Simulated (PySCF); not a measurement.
# NH3: geometry, electronic excitations

Wanted: the electronic excitations of NH3 (`N`), by calculation.

Computed with PySCF 2.14.0, with density-fitted response routines of our own, on a single molecule in the gas phase. Atoms are numbered from 0 throughout.

## (1) The molecule as given

4 atoms, charge 0, multiplicity 1; geometry from: MMFF94s.

Bonds of the start (Å): N0–H1 1.02, N0–H2 1.02, N0–H3 1.02.

## (2) Geometry optimisation at PBE0-D3(BJ)/def2-SVP

What the job is given:

```
{"job": {"xc": "PBE0", "basis": "def2-SVP", "d3": "d3bj", "grid": 1, "kind": "geom"}, "charge": 0, "multiplicity": 1}
N      0.000984    -0.004153     0.295564
H     -0.578751    -0.739142    -0.107001
H     -0.352468     0.872500    -0.085109
H      0.930235    -0.129204    -0.103455
```

Launch:

```bash
OMP_NUM_THREADS=1 python probes_run.py task.json out
```

The driver reads the jobs from task.json and runs them one after another.

**Question.** This job is followed by: TDDFT PBE0/6-31+G*, vertical, gas phase, core orbitals frozen in the response. What will the session give for the following? point group; rotational constants (main isotopes); lowest singlet (PBE0/6-31+G*); brightest single state of those computed; lowest triplet.

The runs gave:

| quantity | value |
| --- | --- |
| point group | C3v |
| rotational constants (main isotopes) | 291.97, 291.97, 190.75 GHz |
| lowest singlet (PBE0/6-31+G*) | 6.90 eV (180 nm), f = 0.129 |
| brightest single state of those computed | state 7, 12.10 eV, f = 0.158 |
| lowest triplet | 6.35 eV |

What this shows: With PBE0/def2-SVP, its start was all but relaxed already: 2 steps gained 0.6 meV. The lowest computed singlet (6.90 eV, vertical) stands against 6.38 eV for the lowest singlet in the measured list; the two are paired by order alone, not by symmetry. The first singlet state (HOMO→LUMO 0.99) lies at 6.90 eV and is bright; of the 10 states computed, the strongest absorption comes from states 7 to 8 together at 12.10 eV. The lowest triplet lies 0.55 eV below the lowest singlet (triplets in Tamm-Dancoff, singlets in full TDDFT). States above −ε(HOMO) lie where TDDFT describes them poorly and they hang on the basis; the brightest is among them. The dipole moment, 1.99 D, compares with 1.48 D measured. The polarisability is 27 % below the measured 2.10 Å³.

**Sources of the measured values.**

From NIST CCCBDB Release 22 (SRD 101), experimental dipoles, for the gas: dipole moment 1.476 D.

From NIST CCCBDB Release 22 (SRD 101), experimental polarizabilities, for the gas: polarisability 2.103 Å³.

From Loos, Scemama, Blondel, Garniron, Caffarel, Jacquemin (2018), arXiv:1807.02045, literature column, for the gas: excitation to 1A 2(n->3s) 6.38 eV; excitation to 1E(n->3p) 7.9 eV; excitation to 1A 1(n->3p) 8.14 eV.

Wall time of the runs with 4 atoms in the input: TDDFT PBE0/6-31+G*, 0.47 s; PBE0-D3(BJ)/def2-SVP geometry optimisation, 0.92 s. They ran on one thread of Arm Neoverse V1. The times give a sense of scale, and aren't a controlled comparison. The hosts were shared with other jobs, which can slow a run.
